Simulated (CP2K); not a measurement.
# A workflow on C3HN (cyanoacetylene)

Aim: a geometry optimisation (PM3), then a short trajectory (PM3) of C3HN (cyanoacetylene). 

Program for the calculation: CP2K 2026.2.

1 further run of the same task is left out (set aside as unsound or not needed).

**Experimental background.**

From NIST CCCBDB, for the gas: dipole moment 3.72 D.

The runs below are set against these values where they give the same quantity.

## 1. Starting point

C3HN: 5 atoms, total charge 0, spin state singlet. As SMILES, `C#CC#N`. The coordinates come from a PBE0-D4/def2-TZVP relaxation. The run starts from this shape.

Bond lengths: C1–C2 1.201 Å, C2–C3 1.369 Å, C3–N4 1.154 Å, C1–H5 1.066 Å. Angles: C1–C2–C3 180.0°, C2–C3–N4 180.0°, C2–C1–H5 179.9°.

## 2. A geometry optimisation at PM3 (run 1)

File job.inp:

```
&GLOBAL
    PROJECT_NAME job
    RUN_TYPE GEO_OPT
    PRINT_LEVEL LOW
&END

&MOTION
    &GEO_OPT
        OPTIMIZER BFGS
        MAX_ITER 100
        MAX_FORCE 4.5E-04
        RMS_FORCE 3.0E-04
    &END
    &PRINT
        &TRAJECTORY
            &EACH
                GEO_OPT 1
            &END
        &END
        &FORCES ON
            &EACH
                GEO_OPT 1
            &END
        &END
        &RESTART OFF
        &END
        &RESTART_HISTORY OFF
        &END
    &END
&END

&FORCE_EVAL
    METHOD Quickstep
    &DFT
        &QS
            METHOD PM3
            EPS_DEFAULT 1.0E-10
            &SE
                &COULOMB
                    CUTOFF [angstrom] 50
                    RC_RANGE [angstrom] 0
                &END
                &EXCHANGE
                    CUTOFF [angstrom] 50
                    RC_RANGE [angstrom] 0
                &END
            &END
        &END
        &POISSON
            PERIODIC NONE
            POISSON_SOLVER ANALYTIC
        &END
        &SCF
            SCF_GUESS ATOMIC
            EPS_SCF 1.0E-07
            MAX_SCF 100
            ADDED_MOS 2
            &DIAGONALIZATION
                ALGORITHM STANDARD
            &END
            &MIXING
                METHOD DIRECT_P_MIXING
                ALPHA 0.4
            &END
        &END
        &PRINT
            &MOMENTS
                PERIODIC F
                REFERENCE COM
                MAX_MOMENT 1
            &END
            &MULLIKEN OFF
            &END
            &HIRSHFELD OFF
            &END
        &END
    &END
    &SUBSYS
        &CELL
            ABC 8.6 12.7 8.6
            PERIODIC NONE
        &END
        &COORD
            C     -0.137800     1.253000     0.148800
            C     -0.000300     0.068900     0.002100
            C      0.157500    -1.280600    -0.165000
            N      0.291100    -2.418400    -0.305600
            H     -0.260600     2.303500     0.278300
        &END
        &TOPOLOGY
            &CENTER_COORDINATES
            &END
        &END
    &END
&END
```

Command:

```console
$ OMP_NUM_THREADS=1 cp2k.psmp job.inp > job.out
```

The log of the run:

```text
CP2K| version string:                                       CP2K version 2026.2
[...]
 GLOBAL| Method name                                                        CP2K
[...]
 GLOBAL| Run type                                                        GEO_OPT
[...]
                             - Atoms:                                          5
[...]
                             - Spherical basis functions:                     17
[...]
 Number of electrons:                                                         18
[...]
     1 P_Mix/Diag. 0.40E+00    0.0     0.92897317       -14.3486685212 -1.43E+01
[...]
  *** SCF run converged in    19 steps ***
[...]
 ENERGY| Total FORCE_EVAL ( QS ) energy [hartree]            -19.474609457676820
[...]
 OPT| Step number                                                              0
[...]
 OPT| Total energy [hartree]                                      -19.4746094577
[...]
 OPT| Step number                                                              1
[...]
 OPT| Total energy [hartree]                                      -19.4749191422
[...]
 OPT| Step number                                                              2
[...]
 OPT| Total energy [hartree]                                      -19.4749240619
[...]
 ***                    GEOMETRY OPTIMIZATION COMPLETED                      ***
[...]
     9 DIIS/Diag.  0.60E-07    0.0     0.00000006       -19.4749240619 -1.14E-13
  *** SCF run converged in     9 steps ***
  Core-core repulsion energy [eV]:                            805.25816383699964
  Core Hamiltonian energy [eV]:                              -821.12382453700980
  Two-electron integral energy [eV]:                        -1028.14794705026361
  Electronic energy [eV]:                                   -1335.19779806214160
  Total energy [eV]:                                         -529.93963422514196
  Atomic reference energy [eV]:                               533.76782082990110
  Heat of formation [kcal/mol]:                                88.28008730289753
[...]
 SE_DIPOLE| Moment [Debye]          0.38343344      -3.28268605      -0.40610942
 SE_DIPOLE| Derivative [a.u.]       0.00000000       0.00000000       0.00000000
 ENERGY| Total FORCE_EVAL ( QS ) energy [hartree]            -19.474924061881499
[...]
```

Run time: 0.46 s. Hardware: 1 thread of Arm Neoverse N1, shared host; peak memory 0.14 GiB.

The path in brief:

```
step  energy from the first frame kept (eV)  largest force (eV/Å)
   1                                 0.0000                0.2086
   2                                -0.0001                0.0143
   3                                -0.0001                0.0143
```

After the run. Bond lengths: C1–C2 1.192 Å, C2–C3 1.376 Å, C3–N4 1.161 Å, C1–H5 1.066 Å. Angles: C1–C2–C3 180.0°, C2–C3–N4 180.0°, C2–C1–H5 180.0°.

## 3. A short trajectory at PM3 (NVT dynamics, thermostat NOSE) (run 2)

File mol.inp:

```
&GLOBAL
    PROJECT_NAME mol
    RUN_TYPE MD
    PRINT_LEVEL LOW
    SEED 3051
&END GLOBAL

&MOTION
    &MD
        ENSEMBLE NVT
        STEPS 30
        TIMESTEP 0.5
        TEMPERATURE 100
        &THERMOSTAT
            TYPE NOSE
            REGION GLOBAL
            &NOSE
                LENGTH 3
                TIMECON [fs] 50
            &END NOSE
        &END THERMOSTAT
    &END MD
    &PRINT
        &TRAJECTORY
            &EACH
                MD 1
            &END EACH
        &END TRAJECTORY
        &FORCES ON
            &EACH
                MD 1
            &END EACH
        &END FORCES
        &RESTART OFF
        &END RESTART
        &RESTART_HISTORY OFF
        &END RESTART_HISTORY
    &END PRINT
&END MOTION

&FORCE_EVAL
    METHOD Quickstep
    &DFT
        &QS
            METHOD PM3
            EPS_DEFAULT 1.0E-10
            &SE
                &COULOMB
                    CUTOFF [angstrom] 50
                    RC_RANGE [angstrom] 0
                &END COULOMB
                &EXCHANGE
                    CUTOFF [angstrom] 50
                    RC_RANGE [angstrom] 0
                &END EXCHANGE
            &END SE
        &END QS
        &POISSON
            PERIODIC NONE
            POISSON_SOLVER ANALYTIC
        &END POISSON
        &SCF
            SCF_GUESS ATOMIC
            EPS_SCF 1.0E-07
            MAX_SCF 100
            ADDED_MOS 2
            &DIAGONALIZATION
                ALGORITHM STANDARD
            &END DIAGONALIZATION
            &MIXING
                METHOD DIRECT_P_MIXING
                ALPHA 0.4
            &END MIXING
        &END SCF
        &PRINT
            &MOMENTS
                PERIODIC F
                REFERENCE COM
                MAX_MOMENT 1
            &END MOMENTS
            &MULLIKEN OFF
            &END MULLIKEN
            &HIRSHFELD OFF
            &END HIRSHFELD
        &END PRINT
    &END DFT
    &SUBSYS
        &CELL
            ABC 8.6 12.7 8.6
            PERIODIC NONE
        &END CELL
        &COORD
            C      4.146825     7.659162     4.462060
            C      4.283745     6.483654     4.316648
            C      4.442440     5.127609     4.148909
            N      4.576315     3.983201     4.007256
            H      4.024325     8.710024     4.591977
        &END COORD
        &TOPOLOGY
            &CENTER_COORDINATES
            &END CENTER_COORDINATES
        &END TOPOLOGY
    &END SUBSYS
&END FORCE_EVAL
```

Command:

```console
$ OMP_NUM_THREADS=1 cp2k.psmp mol.inp > mol.out
```

The log of the run:

```text
CP2K| version string:                                       CP2K version 2026.2
[...]
 GLOBAL| Method name                                                        CP2K
[...]
 GLOBAL| Run type                                                             MD
[...]
                             - Atoms:                                          5
[...]
                             - Spherical basis functions:                     17
[...]
 Number of electrons:                                                         18
[...]
     1 P_Mix/Diag. 0.40E+00    0.0     0.93025637       -14.3532582751 -1.44E+01
[...]
  *** SCF run converged in    19 steps ***
[...]
 ENERGY| Total FORCE_EVAL ( QS ) energy [hartree]            -19.474924061840547
[...]
 MD| Step number                                                               1
[...]
    10 DIIS/Diag.  0.32E-07    0.0     0.00000004       -19.4745380322 -4.97E-14
  *** SCF run converged in    10 steps ***
  Core-core repulsion energy [eV]:                            806.15408821609242
  Core Hamiltonian energy [eV]:                              -821.31363521265996
  Two-electron integral energy [eV]:                        -1029.53916565610643
  Electronic energy [eV]:                                   -1336.08321804071329
  Total energy [eV]:                                         -529.92912982462087
  Atomic reference energy [eV]:                               533.76782082990110
  Heat of formation [kcal/mol]:                                88.52232455275272
[...]
 SE_DIPOLE| Moment [Debye]          0.36699377      -3.26515979      -0.41992058
 SE_DIPOLE| Derivative [a.u.]       0.00006197      -0.00005269       0.00006275
 ENERGY| Total FORCE_EVAL ( QS ) energy [hartree]            -19.474538032248574
[...]
 MD| Temperature [K]                              67.338704            58.108294
[...]
```

Wall time 1 s (1 thread of Arm Neoverse N1, shared host); peak memory 0.14 GiB.

Step by step:

```
step  potential energy change (eV)  largest force (eV/Å)  temperature (K)
   0                        0.0000                0.0143              100
   2                        0.0018                0.2622               95
   4                        0.0057                0.4675               84
   6                        0.0091                0.6067               74
   8                        0.0113                0.6518               68
  10                        0.0135                0.8821               62
  12                        0.0165                1.0180               54
  14                        0.0198                0.9759               45
  16                        0.0221                0.7653               39
  18                        0.0229                0.9244               37
  20                        0.0227                1.1027               37
  22                        0.0217                1.0900               39
  24                        0.0194                0.8760               45
  26                        0.0158                0.4977               54
  28                        0.0123                0.4895               63
  30                        0.0105                0.5537               67
```

## 4. Outcome

```
                                      quantity          value
           run 1, PM3: total energy at the end   -19.47492 Eh
                     run 1, PM3: dipole moment         3.33 D
                 run 1, PM3: heat of formation  88.3 kcal/mol
run 2, PM3: potential energy of the last frame   -19.47454 Eh
```

In words: The optimisation (run 1, PM3) took 2 steps. At PM3: The measured dipole moment is 3.72 D (NIST CCCBDB); the computed value is 0.39 D (10 %) too low. The run spans only 15 fs, so it is not equilibrated: the temperature averages 47 K over its second half, against 100 K at the start, as kinetic energy flows into the vibrations of a start near a minimum.
